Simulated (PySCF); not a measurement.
**USVWN5/def2-SVP run of NH+ (SMILES [NH+])**

Aim: the energy change on altering one bond length of NH+ at USVWN5/def2-SVP, from 2 runs. The job is set up through a Python script.

The calculation is run with PySCF 2.14.0.

### 1 Starting point

NH+: 2 atoms, total charge +1, spin state doublet. As SMILES, `[NH+]`. The shape is that of a GFN2-xTB optimisation.

Bond lengths: N1–H2 1.093 Å.

### 2 A single-point energy at USVWN5/def2-SVP

File run.py:

```python
from pyscf import gto, dft

system = gto.Mole()
system.atom = 'N 0.000000 0.000000 0.000000; H 0.000000 0.000000 1.092650'
system.verbose = 4
system.basis = 'def2-svp'
system.max_memory = 1860
system.charge = 1
system.spin = 1
system.build()

mf = dft.UKS(system, xc='svwn')
mf.grids.level = 5
mf.conv_tol = 1e-10
mf.kernel()
if not mf.converged:
    mf = mf.newton().run(mf.mo_coeff, mf.mo_occ)

etot = mf.e_tot
print(f'total energy: {etot:.8f} hartree')
```

Started as:

```sh
$ OMP_NUM_THREADS=1 python run.py
```

Output:

```text
PySCF version 2.14.0

[INPUT] num. atoms = 2
[INPUT] num. electrons = 7
[INPUT] charge = 1
[INPUT] spin (= nelec alpha-beta = 2S) = 1
[INPUT] symmetry False subgroup None
[INPUT] Mole.unit = angstrom
[INPUT] Symbol           X                Y                Z      unit          X                Y                Z       unit  Magmom
[INPUT]  1 N      0.000000000000   0.000000000000   0.000000000000 AA    0.000000000000   0.000000000000   0.000000000000 Bohr   0.0
[INPUT]  2 H      0.000000000000   0.000000000000   1.092650000000 AA    0.000000000000   0.000000000000   2.064809250006 Bohr   0.0

nuclear repulsion = 3.39014366580332
number of shells = 9
number of NR pGTOs = 31
number of NR cGTOs = 19
basis = def2-svp
ecp = {}

******** <class 'pyscf.dft.uks.UKS'> ********
method = UKS
initial guess = minao
damping factor = 0
level_shift factor = 0
DIIS = <class 'pyscf.scf.diis.CDIIS'>
diis_start_cycle = 1
diis_space = 8
diis_damp = 0
SCF conv_tol = 1e-10
SCF conv_tol_grad = None
SCF max_cycles = 50
direct_scf = True
direct_scf_tol = 1e-13
number electrons alpha = 4  beta = 3
XC library pyscf.dft.libxc version 7.0.0
    S. Lehtola, C. Steigemann, M. J.T. Oliveira, and M. A.L. Marques.,  SoftwareX 7, 1–5 (2018)
XC functionals = svwn
    P. A. M. Dirac.,  Math. Proc. Cambridge Philos. Soc. 26, 376 (1930)
    F. Bloch.,  Z. Phys. 57, 545 (1929)
    S. H. Vosko, L. Wilk, and M. Nusair.,  Can. J. Phys. 58, 1200 (1980)
radial grids:
    Treutler-Ahlrichs [JCP 102, 346 (1995); DOI:10.1063/1.469408] (M4) radial grids

becke partition: Becke, JCP 88, 2547 (1988); DOI:10.1063/1.454033
pruning grids: <function nwchem_prune>
grids dens level: 5
symmetrized grids: False
atomic radii adjust function: <function treutler_atomic_radii_adjust>
small_rho_cutoff = 0
Set gradient conv threshold to 1e-05
tot grids = 65656
init E= -54.5580711944759

[... the frontier-level lines of each cycle are left out ...]


cycle= 1 E= -54.1124162435145  delta_E= 0.446  |g|= 0.357  |ddm|= 0.962
cycle= 2 E= -54.1382014186071  delta_E= -0.0258  |g|= 0.286  |ddm|= 0.676
cycle= 3 E= -54.1837297253624  delta_E= -0.0455  |g|= 0.0268  |ddm|= 0.322
cycle= 4 E= -54.1841603181036  delta_E= -0.000431  |g|= 0.0039  |ddm|= 0.0358
cycle= 5 E= -54.1841700820511  delta_E= -9.76e-06  |g|= 0.000361  |ddm|= 0.00505
cycle= 6 E= -54.1841702271306  delta_E= -1.45e-07  |g|= 5.78e-05  |ddm|= 0.000653
cycle= 7 E= -54.1841702311278  delta_E= -4e-09  |g|= 8.95e-06  |ddm|= 0.000118
cycle= 8 E= -54.1841702311941  delta_E= -6.63e-11  |g|= 1.27e-06  |ddm|= 1.93e-05
Extra cycle  E= -54.1841702311969  delta_E= -2.79e-12  |g|= 1.29e-06  |ddm|= 1.44e-05
converged SCF energy = -54.1841702311969  <S^2> = 0.75164305  2S+1 = 2.0016424
total energy: -54.18417023 hartree
```

Wall time 1.2 s (1 thread of Arm Neoverse V1, shared host); peak memory 0.13 GiB.

### 3 The distorted shape

File run.py:

```python
from pyscf import gto, dft

mol = gto.Mole()
mol.atom = '''
N        0.000000       0.000000      -1.311150
H        0.000000       0.000000       1.092650
'''
mol.max_memory = 1860
mol.spin = 1
mol.charge = 1
mol.basis = 'def2-svp'
mol.verbose = 3
mol.build()

myscf = dft.UKS(mol)
myscf.xc = 'svwn'
myscf.grids.level = 5
myscf.conv_tol = 1e-10
myscf.kernel()
if not myscf.converged:
    myscf = myscf.newton().run(myscf.mo_coeff, myscf.mo_occ)

e_final = myscf.e_tot
print('E = %.10f Eh' % e_final)
```

Started as:

```sh
$ OMP_NUM_THREADS=1 python run.py
```

Output:

```text
converged SCF energy = -54.0846166461345  <S^2> = 1.7524269  2S+1 = 2.8301427
E = -54.0846166461 Eh
```

Wall time 1.6 s (1 thread of Arm Neoverse V1, shared host); peak memory 0.13 GiB.

### 4 Summary of results

Level: USVWN5/def2-SVP.

```
                                                         quantity         value
                                        first shape: total energy  -54.18417 Eh
                  first shape: HOMO energy (highest over α and β)     -20.25 eV
                   first shape: LUMO energy (lowest over α and β)     -20.15 eV
                                                first shape: ⟨S²⟩         0.752
                                    distorted shape: total energy  -54.08462 Eh
              distorted shape: HOMO energy (highest over α and β)     -17.26 eV
               distorted shape: LUMO energy (lowest over α and β)     -16.94 eV
                                            distorted shape: ⟨S²⟩         1.752
energy change with the N1–H2 bond stretched from 1.093 to 2.404 Å      2.709 eV
```

In words: With the N1–H2 bond stretched from 1.093 to 2.404 Å the energy rises by 2.71 eV (261 kJ/mol). The first shape isn't relaxed at this level, so the change isn't measured from a minimum. ⟨S²⟩ (distorted shape) is 1.75 where a pure doublet has 0.75: the reference is spin-contaminated.
